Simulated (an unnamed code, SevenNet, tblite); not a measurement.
# How well does each level of theory give the elastic constant C33 of 1T (CdI2-type) HfS₂?

Reference value: 39.4 GPa (measured, temperature not stated, no zero-point or thermal correction; as tabulated in Björkman et al. (2012), arXiv:1206.3542).

**Question.** What do GFN1-xTB, SevenNet-0, LDA, PBEsol give, and how far is each from the reference?

**Answer.** 
```tsv
level (code)	value (GPa)	cell (Å³/atom)	difference (%)
GFN1-xTB (tblite)	32.5	22.98	-17.5
SevenNet-0 (SevenNet)	8.0	24.91	-80
LDA (unnamed code)	44.9	20.74	+14.0
PBEsol (unnamed code)	17.9	22.15	-55
```

The reference's temperature isn't stated, so close values are not ranked against it. Off by more than 25 % (a bound picked here): SevenNet-0 (-80 %), PBEsol (-55 %). C33 is the stiffness across the layers, which are held together largely by dispersion. PBEsol has no dispersion term, and SevenNet-0 is trained on PBE and PBE+U data, which have none either, so both can be far too soft here.

The reference has no zero-point or thermal correction, while the calculations are for a static lattice, so the differences are not the levels' errors alone. A static lattice is as a rule stiffer than a warm one, by over a tenth in soft solids.  Density-functional levels without +SOC have no spin–orbit coupling. GFN1-xTB: the method was fitted mainly to molecules. GFN1-xTB: the run uses a supercell at the zone centre in place of a k mesh. LDA, PBEsol: the cell comes from a level without a dispersion term, which matters for the spacing of layers, chains or molecules. Each level is taken at its own relaxed cell. The unnamed code's density-functional and Hartree–Fock values are scalar-relativistic unless marked +SOC, with PAW data made under PBE.

Machine-learned potentials (SevenNet-0) are trained on DFT data, which may include these solids.

Differences are worked out from the printed values.

The unnamed code is a first-principles code.
